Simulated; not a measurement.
Antifluorite Mg2Si, treated with r²SCAN (PAW).

Run with plane-wave cutoff 560 eV, 10×10×10 k mesh, Fermi–Dirac smearing 0.01 eV, scalar-relativistic PAW data made under PBE.

Equation-of-state points:

```
V (Å³/atom)  E − E_lowest (meV/atom)  P (GPa)
-----------  -----------------------  -------
19.942                         15.38     4.07
20.366                          6.61     2.58
20.791                          1.60     1.23
21.215                          0.00     0.00
21.639                          1.48    -1.10
22.064                          5.76    -2.11
22.488                         12.56    -3.02
```

Task: Estimate the bulk modulus from the pressures at 20.791 and 21.639 Å³/atom, and compare it with a fit to all energies.

Result: B = −V dP/dV. Between V = 20.791 and 21.639 Å³/atom, dP/dV = (-1.10 − (1.23))/(21.639 − 20.791) = -2.75 GPa per Å³/atom; at the midpoint 21.215 Å³/atom this gives B ≈ 58.3 GPa. The third-order Birch–Murnaghan fit gives V0 = 21.216 Å³/atom, B0 = 58.1 GPa, B′ = 4.0, which lies within 1 % of that estimate.

Measured, for comparison: bulk modulus 55 GPa (temperature not stated, no zero-point or thermal correction, our sources range from 47.0 to 55.0; as tabulated in Råsander and Moram (2015), arXiv:1505.02379). Computed (rounded) less measured: bulk modulus not scored (sources differ). A static lattice is as a rule a little smaller and stiffer than an uncorrected measurement, which can account for part of this.

Static lattice: no zero-point or thermal effects.

The result took around 60 core-seconds (rough).

The program is an electronic-structure code.
